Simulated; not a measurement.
# Point defect: N on an O site in HfSiO4

The calculation used an electronic-structure code, DFT PBE, scalar-relativistic, plane waves, PAW. Settings: 420 eV cutoff, 2×2×2 k-mesh, shifted by half a step, Gaussian smearing of 0.01 eV, collinear spin in charge 0 alone.

Host crystal, relaxed:

```yaml
crystal:
  lattice:
    - [-3.32275, 3.32275, 3.00722]
    - [3.32275, -3.32275, 3.00722]
    - [3.32275, 3.32275, -3.00722]
  atoms:
    - { symbol: Hf, position: [0.75000, 0.25000, 0.50000] }
    - { symbol: Hf, position: [0.00000, 0.00000, 0.00000] }
    - { symbol: Si, position: [0.25000, 0.75000, 0.50000] }
    - { symbol: Si, position: [0.50000, 0.50000, 0.00000] }
    - { symbol: O, position: [0.13474, 0.31893, 0.81581] }
    - { symbol: O, position: [0.06893, 0.75313, 0.68419] }
    - { symbol: O, position: [0.50313, 0.31893, 0.18419] }
    - { symbol: O, position: [0.06893, 0.38474, 0.31581] }
    - { symbol: O, position: [0.61526, 0.93107, 0.68419] }
    - { symbol: O, position: [0.68107, 0.86526, 0.18419] }
    - { symbol: O, position: [0.24687, 0.93107, 0.31581] }
    - { symbol: O, position: [0.68107, 0.49687, 0.81581] }
```

Supercell of 48 atoms, rows in host cell vectors: -2 -1 -1; 1 2 1; 1 0 -1. Atoms relax at the host's cell, keeping the symmetry that the supercell leaves at the site. The cell is small, so energies carry finite-size errors of tenths of an eV. The host's Kohn–Sham gap is 5.31 eV. Atoms are taken from and returned to the elements' standard states. Charged cells are corrected for image charges with the computed static dielectric tensor (mean 12.6) and aligned with the host's potential at far atoms (alignment terms reach 0.09 eV). No band-filling term is added, and the Fermi level counts from the host's valence band top.

Spin-orbit coupling is left out, which matters for the bands and energies of heavy elements.

Defect: N on an O site at (0.135, 0.319, 0.816) of the host cell.

Question: What is the formation energy of the neutral defect?

Answer: 5.25 eV.

Question: Does the neutral defect carry a moment, and how do its surroundings relax?

Answer: It changes the cell's moment by 1.00 μB. The nearest neighbours before are 1 Si at 1.64 Å; after relaxation the atoms near the site are 1 Si at 1.72 Å, 1 Hf at 2.17 Å; the largest move is 0.07 Å.

Question: Charges +1, 0, -1 were computed. Which is stable where in the gap?

Answer: Among the charges computed the stable one is 0 at the valence band top, changing to -1 at 1.38 eV. In charge +1 the extra carrier would gain by moving to a band edge of the host, so it isn't bound in the gap. Levels between neighbouring charges: (+1/0) -0.28 eV, (0/-1) 1.38 eV.

Run times: 8 of the runs behind this (inputs of 2 to 48 atoms) took 1.4 s to 3.6 min of wall time each (median 28 s), on 1 to 4 threads of Intel Xeon Platinum 8259CL (Skylake/Cascade Lake) or Intel Xeon Platinum 8488C (Sapphire Rapids), where recorded. For example: PBE single point, 13 s on 4 threads; PBE relaxation (3 runs), 79 s to 3.6 min each on 4 threads. Launch command of the longest: `dft run input.yaml --threads 4 --pin off --max-ram 10240MiB --backend cpu --events-out ev --progress --plain --runs-dir out`. The times give a sense of scale, and aren't a controlled comparison. Some machines were shared, so the times are rough. The program was a development build.
